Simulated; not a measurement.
In PBE (plane waves, PAW), BaTiO3 in the cubic perovskite structure (Pm-3m) relaxes to a = 4.019 Å. Ba has 12 nearest neighbours from 2.84 Å (cuboctahedral); Ti has 6 nearest neighbours from 2.01 Å (octahedral). Against the elements it lies at -3074 meV/atom, with no fitted shifts.

The Kohn–Sham gap is 1.78 eV (indirect). The valence maximum lies at R and the conduction minimum at Γ. The screened hybrid HSE06 puts the gap at 3.15 eV. Gap from PBE with spin–orbit coupling: 1.77 eV.

An equation-of-state fit gives a bulk modulus of 163 GPa. The relaxed-ion elastic constants in GPa are C11 = 282, C12 = 103, C44 = 119. The elastic constants imply a Debye temperature near 593 K. Perturbation theory gives ε∞ = 6.71. Born charges are Ba +2.76, Ti +7.39, O -3.38 e. The phonon dispersion is unstable, down to 246i cm⁻¹. Without the LO–TO term the highest mode at Γ lies at 13.60 THz. Bader charges are Ba +1.54, Ti +2.22, O -1.25 e.

Measured, for comparison: gap (eV) 3.20 [temperature not stated; as given in Yu-ichiro Matsushita, Kazuma Nakamura, Atsushi Oshiyama, Physical Review B (2011), arXiv:1104.2769] against 1.78 (1.77 with spin–orbit coupling); HSE06 3.15; a (Å) 4.001 [high temperature; as given in Yubo Zhang, Jianwei Sun, John P. Perdew et al., Physical review. B. (2017), arXiv:1702.04817] against 4.019; B₀ (GPa) 162 [temperature not stated; as given in Yu-ichiro Matsushita, Kazuma Nakamura, Atsushi Oshiyama, Physical Review B (2011), arXiv:1104.2769] against 163. The calculation is for a static lattice.

This is a known high-temperature phase of the composition, computed here at zero pressure and temperature. The cell was relaxed with PBE under the symmetry of its start. The run is not spin-polarised. The references are the lowest solids computed at this level, not always the standard phases (solids in place of the gases). Scalar-relativistic: spin–orbit coupling is off unless named, which matters more the heavier the elements.

Potentials: the later of the program's two PAW sets.
